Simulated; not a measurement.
Results of PBE-D3(BJ) (plane waves, PAW) for grey tin (α-Sn).

Numerical settings: plane-wave cutoff 520 eV, 10×10×10 k mesh, Fermi–Dirac smearing 0.01 eV, scalar-relativistic PAW data made under PBE.

Results at a series of volumes:

```json
[
 {"V (Å³/atom)": "33.344", "E − E_lowest (meV/atom)": "17.81", "P (GPa)": "2.864"},
 {"V (Å³/atom)": "34.053", "E − E_lowest (meV/atom)": "7.56", "P (GPa)": "1.788"},
 {"V (Å³/atom)": "34.763", "E − E_lowest (meV/atom)": "1.80", "P (GPa)": "0.834"},
 {"V (Å³/atom)": "35.472", "E − E_lowest (meV/atom)": "0.00", "P (GPa)": "-0.002"},
 {"V (Å³/atom)": "36.181", "E − E_lowest (meV/atom)": "1.65", "P (GPa)": "-0.730"},
 {"V (Å³/atom)": "36.891", "E − E_lowest (meV/atom)": "6.30", "P (GPa)": "-1.349"},
 {"V (Å³/atom)": "37.600", "E − E_lowest (meV/atom)": "13.49", "P (GPa)": "-1.893"}
]
```

### Question
Estimate the bulk modulus and its pressure derivative from these points.

### Answer
V0 = 35.471 Å³/atom, B0 = 38.7 GPa, B′ = 6.0 (fit to the energies at full precision).

Measured, for comparison: bulk modulus 42.8 GPa (0 K value with the zero-point phonon effect removed; as tabulated in Mejia-Rodriguez and Trickey (2018), arXiv:1807.09216); equilibrium volume per atom 33.97 Å³/atom (static lattice: zero-point anharmonic expansion removed; as tabulated in Mejia-Rodriguez and Trickey (2018), arXiv:1807.09216). Computed (rounded) less measured: bulk modulus -10 %, equilibrium volume per atom +4.4 %.

Spin–orbit coupling is not included; it can shift volumes and moduli.

The result took about 40 core-seconds (a rough figure).

The program is a first-principles code.
